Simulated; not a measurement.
**AlSiH3 (triplet): one geometry, many settings at distance Al1–H4 along a hydrogen transfer = 1.791 Å**

Aim: run AlSiH3 (triplet) at one geometry under a spread of methods and options, and see what each costs and gives.

Program: an electronic-structure code, Gaussian basis. Level of theory: the settings change from run to run. These are calculated values, not measurements.

15 further runs of the same task are left out: 9 for a known fault of the program, 1 for a mislabelled method, 5 that didn't finish.

**1. The geometry**

The geometry derives from fragments relaxed apart (PBE0/def2-TZVP) and kept rigid, so it is no stationary point. A hydrogen atom is moved between rigid fragments.

5 atoms, charge 0, spin multiplicity 3.

Atoms are counted from 1 here; the program's logs count them from 0.

Bond lengths: Al1–H2 1.586 Å, Al1–H3 1.586 Å, Al1–H4 1.791 Å, H4–Si5 1.713 Å. Angles: H2–Al1–H3 120.0°, H2–Al1–H4 120.0°, H3–Al1–H4 120.0°, Al1–H4–Si5 180.0°.

**2. HF/cc-pVDZ**

Input file in.yaml:

```yaml
crystal:
  periodic: [false, false, false]
  atoms:
    - {symbol: Al, position_ang: [-1.697657, 0.000000, 0.000000]}
    - {symbol: H, position_ang: [-2.490581, 1.373384, 0.000000]}
    - {symbol: H, position_ang: [-2.490581, -1.373384, 0.000000]}
    - {symbol: H, position_ang: [0.093343, 0.000000, 0.000000]}
    - {symbol: Si, position_ang: [1.806343, 0.000000, 0.000000]}
basis:
  gaussian: {orbitals: cc-pVDZ}
magnetization: {spin_polarized: true, initial_magnetization: 2}
hamiltonian: {xc: hf}
output: {forces: true, orbitals: {seedname: orbitals}}
```

Launch:

```bash
$ dft run in.yaml --threads 1 --pin off --events-out ev --progress --plain --max-ram 2393MiB
```

Output:

```text
Functional definition: HF
  name "HF"
  cite "Fock, Z. Phys. 61, 126 (1930) doi:10.1007/BF01340294"
  parent pbe
  exchange = exact_x
  correlation = 0
495 factors; integrals over basis functions are off by at most 1.6e-3 eV
mean field evaluation 1: about -14488.5192 eV, gradient 7.7e0 eV
mean field evaluation 2: about -14488.5209 eV, gradient 7.7e0 eV
mean field evaluation 4: about -14489.4649 eV, gradient 8.8e-1 eV
mean field evaluation 8: about -14489.4951 eV, gradient 6.2e-3 eV
mean field evaluation 16: about -14484.0880 eV, gradient 4.3e0 eV
mean field evaluation 32: about -14489.4412 eV, gradient 1.9e0 eV
mean field -14489.49514877 eV, -532.4791253849 hartree, gradient 2.2e-5 eV, S^2 2.029825; 2 other end points of the search recorded, 0 dependent functions left out
the calculation of the forces begins
reference -14489.49514877 eV, -532.4791253849 hartree; 16, 14 occupied and 35, 37 virtual orbitals, 495 factors
Total energy: -14489.49514877 eV, -532.4791253849 hartree
Atom 0 at    -1.697657     0.000000     0.000000 Å, force     0.977418    -0.000000    -0.000000 eV/Å
Atom 1 at    -2.490581     1.373384     0.000000 Å, force     0.354743    -0.048340    -0.000000 eV/Å
Atom 2 at    -2.490581    -1.373384     0.000000 Å, force     0.354743     0.048340    -0.000000 eV/Å
Atom 3 at     0.093343     0.000000     0.000000 Å, force    -2.241864    -0.000000     0.000000 eV/Å
Atom 4 at     1.806343     0.000000     0.000000 Å, force     0.554960     0.000000     0.000000 eV/Å
Dipole moment:    -0.805961    -0.000000     0.000000 e Å
```

It took 0.96 s on 1 thread of Arm Neoverse V1, shared host.

From the report: ⟨S²⟩ of the determinant 2.030 (pure triplet: 2.00).

**3. NEVPT2(2,7)/cc-pVDZ**

in.yaml: that of step 2 with these lines changed.

```diff
@@ -9,5 +9,5 @@
 basis:
-  gaussian: {orbitals: cc-pVDZ}
-magnetization: {spin_polarized: true, initial_magnetization: 2}
-hamiltonian: {xc: hf}
-output: {forces: true, orbitals: {seedname: orbitals}}
+  gaussian: {orbitals: cc-pVDZ, point_charges: [{charge: -0.50, position_ang: [6.632, 0.607, 0.137]}]}
+magnetization: {spin_polarized: false, initial_magnetization: 2}
+correlation: {method: sc_nevpt2, electrons: outside_noble_gas, active_space: {window: {electrons: 2, orbitals: 7}}}
+scf: {lower_state_search: light}
```

The command is unchanged.

Output, cut to the lines that bear on the results:

```text
Functional definition: HF
  name "HF"
  cite "Fock, Z. Phys. 61, 126 (1930) doi:10.1007/BF01340294"
  parent pbe
[...]
495 factors; integrals over basis functions are off by at most 1.6e-3 eV
[...]
mean field -14489.26542985 eV, -532.4706833700 hartree, gradient 2.5e-6 eV, S^2 2.000000; 2 other end points of the search recorded, 0 dependent functions left out
reference -14489.26542985 eV, -532.4706833700 hartree; 16, 14 occupied and 35, 37 virtual orbitals, 495 factors
state -14489.41295105 eV, -532.4761046742 hartree
state -14489.41295105 eV, -532.4761046742 hartree; corrected -14493.00853375 eV, -532.6082399011 hartree
WARN: 1 active orbitals are nearly empty or full. The corrections depend on them more than the energy does, and are more stable in an active space without them
Total energy: -14493.00853375 eV, -532.6082399011 hartree
```

Wall time 4.4 s (1 thread of Arm Neoverse V1, shared host).

From the report: 49 determinants; active occupations 0.99, 0.99, 0.00, 0.00, 0.00, 0.00, 0.00. The report marks this result as in doubt.

**4. BCCD on ROHF/6-31G**

Input file in.yaml:

```yaml
crystal:
  periodic: [false, false, false]
  atoms:
    - {symbol: Al, position_ang: [-1.697657, 0.000000, 0.000000]}
    - {symbol: H, position_ang: [-2.490581, 1.373384, 0.000000]}
    - {symbol: H, position_ang: [-2.490581, -1.373384, 0.000000]}
    - {symbol: H, position_ang: [0.093343, 0.000000, 0.000000]}
    - {symbol: Si, position_ang: [1.806343, 0.000000, 0.000000]}
basis:
  gaussian: {orbitals: 6-31G}
magnetization: {spin_polarized: false, initial_magnetization: 2}
correlation: {method: bccd, electrons: valence, diis_vectors: 2}
output: {forces: true}
```

The command is unchanged.

Output, cut to the lines that bear on the results:

```text
Functional definition: HF
  name "HF"
  cite "Fock, Z. Phys. 61, 126 (1930) doi:10.1007/BF01340294"
  parent pbe
[...]
374 factors; integrals over basis functions are off by at most 1.7e-4 eV
[...]
mean field -14487.66319844 eV, -532.4118024520 hartree, gradient 5.7e-6 eV, S^2 2.000000; 5 other end points of the search recorded, 0 dependent functions left out
[...]
determinant -14487.66319844 eV, -532.4118024520 hartree, with singles and doubles -14490.16638332 eV, -532.5037927995 hartree
determinant -14486.22381647 eV, -532.3589061401 hartree, with singles and doubles -14488.87220712 eV, -532.4562327012 hartree
determinant -14486.18270807 eV, -532.3573954342 hartree, with singles and doubles -14488.82242795 eV, -532.4544033508 hartree
determinant -14485.65863739 eV, -532.3381361920 hartree, with singles and doubles -14488.42480433 eV, -532.4397909520 hartree
10 core orbitals not correlated: weight in the atoms' cores, before any rotation towards them, 1.000 or more for the frozen orbitals, at most 0.000 for the correlated occupied ones
reference -14487.66319844 eV, -532.4118024520 hartree; 6, 4 occupied and 16, 18 virtual orbitals, 374 factors
second order -1.73072322 eV of doubles, -0.03580218 eV of singles
cycle   1  -2.50020192 eV  change    3.0e-3 eV  update   8.4e-3
[...]
cycle  16  -2.49572020 eV  change    1.9e-7 eV  update   7.0e-7
[...]
Total energy: -14490.15891865 eV, -532.5035184778 hartree
Atom 0 at    -1.697657     0.000000     0.000000 Å, force     1.111561     0.000000     0.000000 eV/Å
Atom 1 at    -2.490581     1.373384     0.000000 Å, force     0.030587     0.447306     0.000000 eV/Å
Atom 2 at    -2.490581    -1.373384     0.000000 Å, force     0.030587    -0.447306    -0.000000 eV/Å
Atom 3 at     0.093343     0.000000     0.000000 Å, force    -1.905466     0.000000     0.000000 eV/Å
Atom 4 at     1.806343     0.000000     0.000000 Å, force     0.732732    -0.000000     0.000000 eV/Å
Dipole moment:    -0.758261    -0.000000    -0.000000 e Å
```

Run time: 1.8 s. Hardware: 1 thread of Arm Neoverse V1, shared host.

From the report: correlation -2.4957 eV; largest double amplitude 0.08.

**5. BCCD on ROHF/STO-3G**

in.yaml: that of step 4 with these lines changed.

```diff
@@ -9,5 +9,5 @@
 basis:
-  gaussian: {orbitals: 6-31G}
+  gaussian: {orbitals: STO-3G}
 magnetization: {spin_polarized: false, initial_magnetization: 2}
-correlation: {method: bccd, electrons: valence, diis_vectors: 2}
-output: {forces: true}
+correlation: {method: bccd, electrons: all, diis_vectors: 1}
+accuracy: high
```

The command is unchanged.

Output, cut to the lines that bear on the results:

```text
Functional definition: HF
  name "HF"
  cite "Fock, Z. Phys. 61, 126 (1930) doi:10.1007/BF01340294"
  parent pbe
[...]
339 factors; integrals over basis functions are off by at most 8.0e-9 eV
[...]
mean field -14317.34889388 eV, -526.1528672023 hartree, gradient 6.2e-9 eV, S^2 2.000000; 12 other end points of the search recorded, 0 dependent functions left out
[...]
determinant -14317.34889388 eV, -526.1528672023 hartree, with singles and doubles -14319.58537803 eV, -526.2350564790 hartree
determinant -14316.50421030 eV, -526.1218256533 hartree, with singles and doubles -14318.94783405 eV, -526.2116271698 hartree
determinant -14316.48802085 eV, -526.1212307021 hartree, with singles and doubles -14318.93172543 eV, -526.2110351889 hartree
reference -14317.34889388 eV, -526.1528672023 hartree; 16, 14 occupied and 5, 7 virtual orbitals, 339 factors
second order -1.55374126 eV of doubles, -0.02811004 eV of singles
cycle   1  -2.23876975 eV  change   -2.3e-3 eV  update   6.1e-3
[...]
cycle  37  -2.23500655 eV  change  -8.9e-10 eV  update   1.6e-9
Total energy: -14319.58390043 eV, -526.2350021781 hartree
```

Run time: 2 s. Hardware: 1 thread of Arm Neoverse V1, shared host.

From the report: correlation -2.2350 eV; largest double amplitude 0.11.

**6. CCSDT(Q)/B/6-31G**

in.yaml: that of step 5 with these lines changed.

```diff
@@ -9,5 +9,6 @@
 basis:
-  gaussian: {orbitals: STO-3G}
-magnetization: {spin_polarized: false, initial_magnetization: 2}
-correlation: {method: bccd, electrons: all, diis_vectors: 1}
-accuracy: high
+  gaussian: {orbitals: 6-31G}
+magnetization: {spin_polarized: true, initial_magnetization: 2}
+hamiltonian: {xc: {name: PBE0}}
+correlation: {method: ccsdt_q_b, electrons: outside_noble_gas}
+scf: {lower_state_search: full}
```

The command is unchanged.

Output, cut to the lines that bear on the results:

```text
Functional definition: PBE0
  name "PBE0"
  cite "Adamo & Barone, J. Chem. Phys. 110, 6158 (1999) doi:10.1063/1.478522"
  cite "Perdew, Burke & Ernzerhof, Phys. Rev. Lett. 77, 3865 (1996) doi:10.1103/PhysRevLett.77.3865"
  parent pbe
[...]
668 factors; integrals over basis functions are off by at most 1.9e-7 eV
[...]
mean field -14511.25042846 eV, -533.2786171671 hartree, gradient 1.6e-6 eV, S^2 2.004016; 6 other end points of the search recorded, 0 dependent functions left out
10 core orbitals not correlated: weight in the atoms' cores, before any rotation towards them, 1.000 or more for the frozen orbitals, at most 0.000 for the correlated occupied ones
reference -14487.36072247 eV, -532.4006866651 hartree; 6, 4 occupied and 16, 18 virtual orbitals, 668 factors
second order -1.93673729 eV of doubles, -0.19506752 eV of singles
cycle   1  -2.51930712 eV  change   -3.9e-1 eV  update   6.7e-2
[...]
cycle  18  -2.81087305 eV  change   -1.7e-7 eV  update   8.3e-7
perturbative correction -0.00259116 eV, -0.0000952233 hartree
Total energy: -14490.17418668 eV, -532.5040795678 hartree
```

It took 8 s on 1 thread of Arm Neoverse V1, shared host.

From the report: ⟨S²⟩ of the determinant 2.004 (pure triplet: 2.00); correlation -2.8135 eV; T1 0.022; largest double amplitude 0.08. The orbitals are Kohn-Sham ones, so correlation energy and T1 don't compare with those on Hartree-Fock orbitals.

**7. HF/def2-SVP**

in.yaml: that of step 6 with these lines changed.

```diff
@@ -9,6 +9,5 @@
 basis:
-  gaussian: {orbitals: 6-31G}
+  gaussian: {orbitals: def2-SVP, fitting: {mean_field: def2-universal-jkfit}}
 magnetization: {spin_polarized: true, initial_magnetization: 2}
-hamiltonian: {xc: {name: PBE0}}
-correlation: {method: ccsdt_q_b, electrons: outside_noble_gas}
-scf: {lower_state_search: full}
+hamiltonian: {xc: hf}
+output: {orbitals: {seedname: orbitals}}
```

Launched as before.

Output:

```text
Functional definition: HF
  name "HF"
  cite "Fock, Z. Phys. 61, 126 (1930) doi:10.1007/BF01340294"
  parent pbe
  exchange = exact_x
  correlation = 0
310 factors; integrals over basis functions are off by at most 4.1e-1 eV
mean field evaluation 1: about -14483.8198 eV, gradient 7.9e0 eV
mean field evaluation 2: about -14484.6447 eV, gradient 2.5e0 eV
mean field evaluation 4: about -14484.7995 eV, gradient 4.0e-1 eV
mean field evaluation 8: about -14475.5999 eV, gradient 8.4e0 eV
mean field evaluation 16: about -14484.4060 eV, gradient 4.9e0 eV
mean field -14484.80890360 eV, -532.3069090511 hartree, gradient 2.0e-5 eV, S^2 2.029451; 2 other end points of the search recorded, 0 dependent functions left out
reference -14484.80890360 eV, -532.3069090511 hartree; 16, 14 occupied and 35, 37 virtual orbitals, 310 factors
Total energy: -14484.80890360 eV, -532.3069090511 hartree
```

It took 0.75 s on 1 thread of Arm Neoverse V1, shared host.

From the report: ⟨S²⟩ of the determinant 2.029 (pure triplet: 2.00).

**8. CCSD on UHF/cc-pVDZ**

in.yaml: that of step 7 with these lines changed.

```diff
@@ -9,5 +9,5 @@
 basis:
-  gaussian: {orbitals: def2-SVP, fitting: {mean_field: def2-universal-jkfit}}
+  gaussian: {orbitals: cc-pVDZ}
 magnetization: {spin_polarized: true, initial_magnetization: 2}
-hamiltonian: {xc: hf}
-output: {orbitals: {seedname: orbitals}}
+correlation: {method: ccsd, electrons: outside_noble_gas}
+scf: {lower_state_search: light}
```

Launched as before.

Output, cut to the lines that bear on the results:

```text
Functional definition: HF
  name "HF"
  cite "Fock, Z. Phys. 61, 126 (1930) doi:10.1007/BF01340294"
  parent pbe
[...]
495 factors; integrals over basis functions are off by at most 1.6e-3 eV
[...]
mean field -14489.49514877 eV, -532.4791253849 hartree, gradient 6.4e-6 eV, S^2 2.029825; 2 other end points of the search recorded, 0 dependent functions left out
determinant -14489.49514877 eV, -532.4791253849 hartree, with singles and doubles -14494.21597307 eV, -532.6526124778 hartree
determinant -14488.09159923 eV, -532.4275458906 hartree, with singles and doubles -14492.92920840 eV, -532.6053247486 hartree
determinant -14488.05348889 eV, -532.4261453614 hartree, with singles and doubles -14492.88526119 eV, -532.6037097184 hartree
10 core orbitals not correlated: weight in the atoms' cores, before any rotation towards them, 1.000 or more for the frozen orbitals, at most 0.000 for the correlated occupied ones
reference -14489.49514877 eV, -532.4791253849 hartree; 6, 4 occupied and 35, 37 virtual orbitals, 495 factors
second order -3.58560467 eV of doubles, -0.00000000 eV of singles
cycle   1  -4.72056234 eV  change    2.6e-4 eV  update   1.6e-3
[...]
cycle   7  -4.72099325 eV  change   -1.1e-5 eV  update   1.0e-5
Total energy: -14494.21614202 eV, -532.6526186867 hartree
```

Run time: 2.4 s. Hardware: 1 thread of Arm Neoverse V1, shared host.

From the report: ⟨S²⟩ of the determinant 2.030 (pure triplet: 2.00); correlation -4.7210 eV; T1 0.025; largest double amplitude 0.06.

**9. The runs in one table**

Where basis and cores are those of an earlier UCCSDT(Q)/cc-pVDZ run (-14494.3642 eV), and the state is the same kind, the miss against it is given. † marks a result that the program doubts.

| level | correlated | functions | energy (eV) | from UCCSDT(Q) (meV) | time |
| --- | --- | --- | --- | --- | --- |
| HF/cc-pVDZ |  | 51 | -14489.4951 | 4869.0 | 0.96 s |
| NEVPT2(2,7)/cc-pVDZ (beside a point charge) † | outside noble gas | 51 | -14493.0085 |  | 4.4 s |
| BCCD on ROHF/6-31G | valence | 32 | -14490.1589 |  | 1.8 s |
| BCCD on ROHF/STO-3G | all | 21 | -14319.5839 |  | 2 s |
| CCSDT(Q)/B/6-31G (on PBE0 orbitals) | outside noble gas | 32 | -14490.1742 |  | 8 s |
| HF/def2-SVP |  | 51 | -14484.8089 |  | 0.75 s |
| CCSD on UHF/cc-pVDZ | outside noble gas | 51 | -14494.2161 | 148.0 | 2.4 s |

**10. Results**

| quantity | value |
| --- | --- |
| runs | 7 |
| quickest | HF/def2-SVP, 0.75 s |
| slowest | CCSDT(Q)/B/6-31G (on PBE0 orbitals), 8 s |

What this shows: Total energies in different bases, with other cores or another treatment of relativity can't be set against each other. CCSDT(Q)/B/6-31G (on PBE0 orbitals) took 11 times as long as HF/def2-SVP; the jobs differ in more than the method. Hartree-Fock, CASSCF and CASCI lack dynamic correlation by design.
